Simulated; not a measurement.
# Property card for BaTiO₃

BaTiO₃:
```cif
data_BaO3Ti
_chemical_formula_sum 'Ba1 Ti1 O3'
_space_group_name_H-M_alt 'Pm-3m'
_space_group_IT_number 221
_space_group_name_Hall '-P 4 2 3'
_cell_length_a 3.97020
_cell_length_b 3.97020
_cell_length_c 3.97020
_cell_angle_alpha 90.000
_cell_angle_beta 90.000
_cell_angle_gamma 90.000
loop_
_atom_site_label
_atom_site_type_symbol
_atom_site_symmetry_multiplicity
_atom_site_Wyckoff_symbol
_atom_site_fract_x
_atom_site_fract_y
_atom_site_fract_z
_atom_site_occupancy
Ba1 Ba 1 b 0.50000 0.50000 0.50000 1
Ti1 Ti 1 a 0.00000 0.00000 0.00000 1
O1 O 3 d 0.00000 0.00000 0.50000 1
```

Space group Pm-3m (No. 221), cubic perovskite; conventional cell a = 3.970 Å, b = 3.970 Å, c = 3.970 Å, α = 90.00°, β = 90.00°, γ = 90.00°.

Method: DFT-PBEsol with PAW potentials. The cell and atoms are relaxed at this level. Other levels are named where they apply.

**Cell and energy**

| Property | Result |
|---|---|
| Volume per atom | 12.52 Å³ |
| Density | 6.19 g/cm³ |
| Formation energy from the elements (no fitted shifts) | -3.18 eV/atom |

**Electronic structure**

| Property | Value |
|---|---|
| Band gap | 1.82 eV (indirect) |
| Valence-band maximum | at R |
| Conduction-band minimum | at Γ |
| Smallest direct gap on the standard path | 1.89 eV |
| Electron effective mass, band 1 of 3 at the edge | 7.1 along [100], 0.88 along [110], 0.68 along [111] (mₑ) |
| Electron effective mass, band 2 of 3 at the edge | 0.39 along [100], 0.64 along [110], 0.53 along [111] (mₑ) |
| Electron effective mass, band 3 of 3 at the edge | 0.39 along [100], 0.39 along [110], 0.53 along [111] (mₑ) |
| Electron effective mass with spin–orbit coupling, band 1 of 2 at the edge | 1.1 along [100], 0.75 along [110], 0.62 along [111] (mₑ) |
| Electron effective mass with spin–orbit coupling, band 2 of 2 at the edge | 0.39 along [100], 0.46 along [110], 0.52 along [111] (mₑ) |
| HSE06 gap on the PBEsol cell | 3.26 eV |
| Gap with spin–orbit coupling | 1.80 eV |

**Mechanics**

| Property | Value |
|---|---|
| Bulk modulus (Birch–Murnaghan fit) | 180 GPa |
| Pressure derivative B′ | 4.5 |
| Elastic constants (relaxed ions, GPa) | C11 = 319, C12 = 111, C44 = 126 |
| Mechanical stability | stable (all eigenvalues of C positive) |
| Hill bulk and shear moduli | 180 and 117 GPa |
| Young's modulus | 288 GPa |
| Poisson's ratio | 0.23 |
| Debye temperature from the elastic constants | 617 K |

**Dielectric response**

| Property | Result |
|---|---|
| Electronic dielectric constant ε∞ (DFPT) | 6.73 |
| Born charges (a third of the trace) | Ba +2.78, Ti +7.34, O -3.37 e |

Measured values beside these (the calculation is for a static lattice, so differences also hold thermal and zero-point effects unless the basis says static lattice):

| quantity | measured | PBEsol | basis and source |
|---|---|---|---|
| gap (eV) | 3.20 | 1.82 (1.80 with spin–orbit coupling); HSE06 3.26 | temperature not stated; as given in Yu-ichiro Matsushita, Kazuma Nakamura, Atsushi Oshiyama, Physical Review B (2011), arXiv:1104.2769 |
| a (Å) | 4.001 | 3.970 | high temperature; as given in Yubo Zhang, Jianwei Sun, John P. Perdew et al., Physical review. B. (2017), arXiv:1702.04817 |
| B₀ (GPa) | 162 | 180 | temperature not stated; as given in Yu-ichiro Matsushita, Kazuma Nakamura, Atsushi Oshiyama, Physical Review B (2011), arXiv:1104.2769 |
| ε∞ | 5.40 | 6.73 | temperature not stated; as given in arXiv:cond-mat/9706294 |

This is a known high-temperature phase of the composition, computed here at zero pressure and temperature. Symmetry was held in the PBEsol relaxation; its stability against distortions is not shown here. The run is not spin-polarised. The references are the lowest solids computed at this level, not always the standard phases (solids in place of the gases). Scalar-relativistic: spin–orbit coupling is off unless named, which matters more the heavier the elements.

Potentials: the earlier of the program's two PAW sets. The files were generated under PBE; for other functionals the program regenerates the frozen cores, and for LDA and PBEsol the local potential too.
